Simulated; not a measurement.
# LiH (singlet): wB97M-V, B2PLYP, RPA-PBE over a series of basis sets

Aim: see how these functionals change with the basis for LiH (singlet), beside the wave-function levels in the same sets.

Computed with an electronic-structure code, Gaussian basis. Level: all electrons in the functionals, frozen cores in the correlation of double hybrids and RPA.

To be run: wB97M-V, B2PLYP, RPA-PBE, at 6-31G; cc-pVDZ; 6-31G*; cc-pVTZ; STO-3G; cc-pVQZ.

22 further runs of the same task are left out: 10 for a known fault of the program, 1 for a mislabelled method, 1 that didn't finish, 10 set aside as unsound or not needed.

## 1. What is computed

The geometry is an MP2(full)/6-31G* stationary point (not a proven minimum).

2 atoms, charge 0, spin multiplicity 1.

Atoms are counted from 1 here; the program's logs count them from 0.

Bond lengths: Li1–H2 1.640 Å.

No dispersion term is added; wB97M-V holds VV10 nonlocal correlation.

## 2. wB97M-V, 6-31G

in.yaml reads:

```yaml
crystal:
  periodic: [false, false, false]
  atoms:
    - {symbol: Li, position_ang: [0.000000, 0.000000, 0.000000]}
    - {symbol: H, position_ang: [0.000000, 0.000000, 1.640000]}
basis:
  gaussian: {orbitals: 6-31G}
hamiltonian: {xc: {name: wB97M-V}}
output: {orbitals: {seedname: orbitals}}
```

The run is started by

```
$ dft run in.yaml --threads 1 --pin off --events-out ev --progress --plain --max-ram 2393MiB
```

Standard output, shortened:

```text
Functional definition: wB97M-V
  name "wB97M-V"
  cite "Mardirossian & Head-Gordon, J. Chem. Phys. 144, 214110 (2016) doi:10.1063/1.4952647"
  cite "Becke, J. Chem. Phys. 107, 8554 (1997) doi:10.1063/1.475007"
  cite "Vydrov & Van Voorhis, J. Chem. Phys. 133, 244103 (2010) doi:10.1063/1.3521275"
  # Of w^i u^j: cxij and so on, Table III.
[...]
  gx(w, u) = 1 - cx + cx01*u + cx10*w
  gss(w, u) = css00 + css04*u^4 + css10*w + css20*w^2 + css43*w^4*u^3
  gos(w, u) = cos00 + cos10*w + (cos20 + cos21*u)*w^2 + (cos60 + cos61*u)*w^6
[...]
      + integral(e_c_pw_mod_opposite_spin*gos(b97_w_opposite, b97_u_opposite)) + vv10(b, c)
158 factors; integrals over basis functions are off by at most 9.4e-5 eV
73 factors; integrals over basis functions are off by at most 5.1e-5 eV
[...]
mean field -219.22383596 eV, -8.0563273761 hartree, gradient 8.9e-6 eV, S^2 0.000000; 0 other end points of the search recorded, 0 dependent functions left out
reference -219.22388815 eV, -8.0563292943 hartree; 2, 2 occupied and 9, 9 virtual orbitals, 158 factors
Total energy: -219.22388815 eV, -8.0563292943 hartree
```

Wall time 0.78 s (1 thread of Arm Neoverse V1, shared host).

## 3. wB97M-V, cc-pVDZ

in.yaml: that of step 2 with these lines changed.

```diff
@@ -6,3 +6,3 @@
 basis:
-  gaussian: {orbitals: 6-31G}
+  gaussian: {orbitals: cc-pVDZ}
 hamiltonian: {xc: {name: wB97M-V}}
```

Same command.

Standard output, shortened:

```text
Functional definition: wB97M-V
  name "wB97M-V"
  cite "Mardirossian & Head-Gordon, J. Chem. Phys. 144, 214110 (2016) doi:10.1063/1.4952647"
  cite "Becke, J. Chem. Phys. 107, 8554 (1997) doi:10.1063/1.475007"
  cite "Vydrov & Van Voorhis, J. Chem. Phys. 133, 244103 (2010) doi:10.1063/1.3521275"
  # Of w^i u^j: cxij and so on, Table III.
[...]
  gx(w, u) = 1 - cx + cx01*u + cx10*w
  gss(w, u) = css00 + css04*u^4 + css10*w + css20*w^2 + css43*w^4*u^3
  gos(w, u) = cos00 + cos10*w + (cos20 + cos21*u)*w^2 + (cos60 + cos61*u)*w^6
[...]
      + integral(e_c_pw_mod_opposite_spin*gos(b97_w_opposite, b97_u_opposite)) + vv10(b, c)
183 factors; their error is unknown
102 factors; integrals over basis functions are off by at most 2.3e-5 eV
[...]
mean field -219.28142929 eV, -8.0584438921 hartree, gradient 1.9e-5 eV, S^2 0.000000; 0 other end points of the search recorded, 0 dependent functions left out
reference -219.28148912 eV, -8.0584460907 hartree; 2, 2 occupied and 17, 17 virtual orbitals, 183 factors
Total energy: -219.28148912 eV, -8.0584460907 hartree
```

Run time: 1 s. Hardware: 1 thread of Arm Neoverse V1, shared host.

## 4. wB97M-V, 6-31G*

in.yaml: that of step 3 with these lines changed.

```diff
@@ -6,3 +6,3 @@
 basis:
-  gaussian: {orbitals: cc-pVDZ}
+  gaussian: {orbitals: "6-31G*"}
 hamiltonian: {xc: {name: wB97M-V}}
```

Launched as before.

Standard output, shortened:

```text
Functional definition: wB97M-V
  name "wB97M-V"
  cite "Mardirossian & Head-Gordon, J. Chem. Phys. 144, 214110 (2016) doi:10.1063/1.4952647"
  cite "Becke, J. Chem. Phys. 107, 8554 (1997) doi:10.1063/1.475007"
  cite "Vydrov & Van Voorhis, J. Chem. Phys. 133, 244103 (2010) doi:10.1063/1.3521275"
  # Of w^i u^j: cxij and so on, Table III.
[...]
  gx(w, u) = 1 - cx + cx01*u + cx10*w
  gss(w, u) = css00 + css04*u^4 + css10*w + css20*w^2 + css43*w^4*u^3
  gos(w, u) = cos00 + cos10*w + (cos20 + cos21*u)*w^2 + (cos60 + cos61*u)*w^6
[...]
      + integral(e_c_pw_mod_opposite_spin*gos(b97_w_opposite, b97_u_opposite)) + vv10(b, c)
167 factors; their error is unknown
83 factors; integrals over basis functions are off by at most 5.9e-5 eV
[...]
mean field -219.24470038 eV, -8.0570941296 hartree, gradient 2.1e-6 eV, S^2 0.000000; 0 other end points of the search recorded, 0 dependent functions left out
reference -219.24475300 eV, -8.0570960632 hartree; 2, 2 occupied and 15, 15 virtual orbitals, 167 factors
Total energy: -219.24475300 eV, -8.0570960632 hartree
```

It took 0.84 s on 1 thread of Arm Neoverse V1, shared host.

## 5. wB97M-V, cc-pVTZ

in.yaml: that of step 4 with these lines changed.

```diff
@@ -6,4 +6,4 @@
 basis:
-  gaussian: {orbitals: "6-31G*"}
+  gaussian: {orbitals: cc-pVTZ}
 hamiltonian: {xc: {name: wB97M-V}}
-output: {orbitals: {seedname: orbitals}}
+output: {forces: true, orbitals: {seedname: orbitals}}
```

The command is unchanged.

Standard output, shortened:

```text
Functional definition: wB97M-V
  name "wB97M-V"
  cite "Mardirossian & Head-Gordon, J. Chem. Phys. 144, 214110 (2016) doi:10.1063/1.4952647"
  cite "Becke, J. Chem. Phys. 107, 8554 (1997) doi:10.1063/1.475007"
  cite "Vydrov & Van Voorhis, J. Chem. Phys. 133, 244103 (2010) doi:10.1063/1.3521275"
  # Of w^i u^j: cxij and so on, Table III.
[...]
  gx(w, u) = 1 - cx + cx01*u + cx10*w
  gss(w, u) = css00 + css04*u^4 + css10*w + css20*w^2 + css43*w^4*u^3
  gos(w, u) = cos00 + cos10*w + (cos20 + cos21*u)*w^2 + (cos60 + cos61*u)*w^6
[...]
      + integral(e_c_pw_mod_opposite_spin*gos(b97_w_opposite, b97_u_opposite)) + vv10(b, c)
188 factors; their error is unknown
121 factors; integrals over basis functions are off by at most 4.5e-5 eV
[...]
mean field -219.37746546 eV, -8.0619731564 hartree, gradient 7.5e-5 eV, S^2 0.000000; 0 other end points of the search recorded, 0 dependent functions left out
[...]
reference -219.37752089 eV, -8.0619751933 hartree; 2, 2 occupied and 42, 42 virtual orbitals, 188 factors
Total energy: -219.37752089 eV, -8.0619751933 hartree
Atom 0 at     0.000000     0.000000     0.000000 Å, force     0.000000    -0.000000     0.281009 eV/Å
Atom 1 at     0.000000     0.000000     1.640000 Å, force    -0.000000     0.000000    -0.281009 eV/Å
Dipole moment:     0.000000    -0.000000    -1.213929 e Å
```

Wall time 1.5 s (1 thread of Arm Neoverse V1, shared host).

## 6. wB97M-V, STO-3G

in.yaml: that of step 5 with these lines changed.

```diff
@@ -6,4 +6,4 @@
 basis:
-  gaussian: {orbitals: cc-pVTZ}
+  gaussian: {orbitals: STO-3G}
 hamiltonian: {xc: {name: wB97M-V}}
-output: {forces: true, orbitals: {seedname: orbitals}}
+output: {orbitals: {seedname: orbitals}}
```

Same command.

Standard output, shortened:

```text
Functional definition: wB97M-V
  name "wB97M-V"
  cite "Mardirossian & Head-Gordon, J. Chem. Phys. 144, 214110 (2016) doi:10.1063/1.4952647"
  cite "Becke, J. Chem. Phys. 107, 8554 (1997) doi:10.1063/1.475007"
  cite "Vydrov & Van Voorhis, J. Chem. Phys. 133, 244103 (2010) doi:10.1063/1.3521275"
  # Of w^i u^j: cxij and so on, Table III.
[...]
  gx(w, u) = 1 - cx + cx01*u + cx10*w
  gss(w, u) = css00 + css04*u^4 + css10*w + css20*w^2 + css43*w^4*u^3
  gos(w, u) = cos00 + cos10*w + (cos20 + cos21*u)*w^2 + (cos60 + cos61*u)*w^6
[...]
      + integral(e_c_pw_mod_opposite_spin*gos(b97_w_opposite, b97_u_opposite)) + vv10(b, c)
69 factors; integrals over basis functions are off by at most 1.8e-3 eV
39 factors; integrals over basis functions are off by at most 4.8e-5 eV
[...]
mean field -216.05223804 eV, -7.9397733025 hartree, gradient 4.5e-6 eV, S^2 0.000000; 0 other end points of the search recorded, 0 dependent functions left out
reference -216.05228143 eV, -7.9397748972 hartree; 2, 2 occupied and 4, 4 virtual orbitals, 69 factors
Total energy: -216.05228143 eV, -7.9397748972 hartree
```

It took 0.6 s on 1 thread of Arm Neoverse V1, shared host.

## 7. wB97M-V, cc-pVQZ

in.yaml: that of step 6 with these lines changed.

```diff
@@ -6,3 +6,3 @@
 basis:
-  gaussian: {orbitals: STO-3G}
+  gaussian: {orbitals: cc-pVQZ}
 hamiltonian: {xc: {name: wB97M-V}}
```

Launched as before.

Standard output, shortened:

```text
Functional definition: wB97M-V
  name "wB97M-V"
  cite "Mardirossian & Head-Gordon, J. Chem. Phys. 144, 214110 (2016) doi:10.1063/1.4952647"
  cite "Becke, J. Chem. Phys. 107, 8554 (1997) doi:10.1063/1.475007"
  cite "Vydrov & Van Voorhis, J. Chem. Phys. 133, 244103 (2010) doi:10.1063/1.3521275"
  # Of w^i u^j: cxij and so on, Table III.
[...]
  gx(w, u) = 1 - cx + cx01*u + cx10*w
  gss(w, u) = css00 + css04*u^4 + css10*w + css20*w^2 + css43*w^4*u^3
  gos(w, u) = cos00 + cos10*w + (cos20 + cos21*u)*w^2 + (cos60 + cos61*u)*w^6
[...]
      + integral(e_c_pw_mod_opposite_spin*gos(b97_w_opposite, b97_u_opposite)) + vv10(b, c)
221 factors; their error is unknown
127 factors; integrals over basis functions are off by at most 4.7e-5 eV
[...]
mean field -219.40052714 eV, -8.0628206572 hartree, gradient 7.6e-5 eV, S^2 0.000000; 0 other end points of the search recorded, 0 dependent functions left out
reference -219.40058673 eV, -8.0628228473 hartree; 2, 2 occupied and 83, 83 virtual orbitals, 221 factors
Total energy: -219.40058673 eV, -8.0628228473 hartree
```

Run time: 1.9 s. Hardware: 1 thread of Arm Neoverse V1, shared host.

## 8. B2PLYP, 6-31G

in.yaml reads:

```yaml
crystal:
  periodic: [false, false, false]
  atoms:
    - {symbol: Li, position_ang: [0.000000, 0.000000, 0.000000]}
    - {symbol: H, position_ang: [0.000000, 0.000000, 1.640000]}
basis:
  gaussian: {orbitals: 6-31G}
hamiltonian: {xc: {name: B2PLYP}}
correlation: {electrons: outside_noble_gas}
```

The command is unchanged.

Standard output, shortened:

```text
Functional definition: B2PLYP
  name "B2PLYP"
  cite "Grimme, J. Chem. Phys. 124, 034108 (2006) doi:10.1063/1.2148954"
  cite "Becke, Phys. Rev. A 38, 3098 (1988) doi:10.1103/PhysRevA.38.3098"
  cite "Lee, Yang & Parr, Phys. Rev. B 37, 785 (1988) doi:10.1103/PhysRevB.37.785"
[...]
158 factors; integrals over basis functions are off by at most 9.4e-5 eV
[...]
mean field -218.83410417 eV, -8.0420049973 hartree, gradient 1.2e-6 eV, S^2 0.000000; 0 other end points of the search recorded, 0 dependent functions left out
1 core orbitals not correlated: weight in the atoms' cores, before any rotation towards them, 1.000 or more for the frozen orbitals, at most 0.000 for the correlated occupied ones
reference -218.83423595 eV, -8.0420098399 hartree; 1, 1 occupied and 9, 9 virtual orbitals, 158 factors
second order -0.45868048 eV of doubles, -0.00000000 eV of singles
Total energy: -218.95807968 eV, -8.0465610131 hartree
```

Run time: 0.24 s. Hardware: 1 thread of Arm Neoverse V1, shared host.

## 9. B2PLYP, cc-pVDZ

in.yaml: that of step 8 with these lines changed.

```diff
@@ -6,3 +6,3 @@
 basis:
-  gaussian: {orbitals: 6-31G}
+  gaussian: {orbitals: cc-pVDZ}
 hamiltonian: {xc: {name: B2PLYP}}
```

Same command.

Standard output, shortened:

```text
Functional definition: B2PLYP
  name "B2PLYP"
  cite "Grimme, J. Chem. Phys. 124, 034108 (2006) doi:10.1063/1.2148954"
  cite "Becke, Phys. Rev. A 38, 3098 (1988) doi:10.1103/PhysRevA.38.3098"
  cite "Lee, Yang & Parr, Phys. Rev. B 37, 785 (1988) doi:10.1103/PhysRevB.37.785"
[...]
172 factors; integrals over basis functions are off by at most 7.1e-4 eV
[...]
mean field -218.92382211 eV, -8.0453020706 hartree, gradient 8.5e-6 eV, S^2 0.000000; 0 other end points of the search recorded, 0 dependent functions left out
1 core orbitals not correlated: weight in the atoms' cores, before any rotation towards them, 1.000 or more for the frozen orbitals, at most 0.000 for the correlated occupied ones
reference -218.92395611 eV, -8.0453069950 hartree; 1, 1 occupied and 17, 17 virtual orbitals, 172 factors
second order -0.76747043 eV of doubles, -0.00000000 eV of singles
Total energy: -219.13117313 eV, -8.0529220799 hartree
```

Run time: 0.3 s. Hardware: 1 thread of Arm Neoverse V1, shared host.

## 10. B2PLYP, 6-31G*

in.yaml: that of step 9 with these lines changed.

```diff
@@ -6,3 +6,3 @@
 basis:
-  gaussian: {orbitals: cc-pVDZ}
+  gaussian: {orbitals: "6-31G*"}
 hamiltonian: {xc: {name: B2PLYP}}
```

The command is unchanged.

Standard output, shortened:

```text
Functional definition: B2PLYP
  name "B2PLYP"
  cite "Grimme, J. Chem. Phys. 124, 034108 (2006) doi:10.1063/1.2148954"
  cite "Becke, Phys. Rev. A 38, 3098 (1988) doi:10.1103/PhysRevA.38.3098"
  cite "Lee, Yang & Parr, Phys. Rev. B 37, 785 (1988) doi:10.1103/PhysRevB.37.785"
[...]
173 factors; integrals over basis functions are off by at most 3.2e-4 eV
[...]
mean field -218.86417633 eV, -8.0431101287 hartree, gradient 7.6e-6 eV, S^2 0.000000; 0 other end points of the search recorded, 0 dependent functions left out
1 core orbitals not correlated: weight in the atoms' cores, before any rotation towards them, 1.000 or more for the frozen orbitals, at most 0.000 for the correlated occupied ones
reference -218.86431048 eV, -8.0431150585 hartree; 1, 1 occupied and 15, 15 virtual orbitals, 173 factors
second order -0.54340135 eV of doubles, -0.00000000 eV of singles
Total energy: -219.01102884 eV, -8.0485068590 hartree
```

Run time: 0.3 s. Hardware: 1 thread of Arm Neoverse V1, shared host.

(Continued in part 2 of 2.)
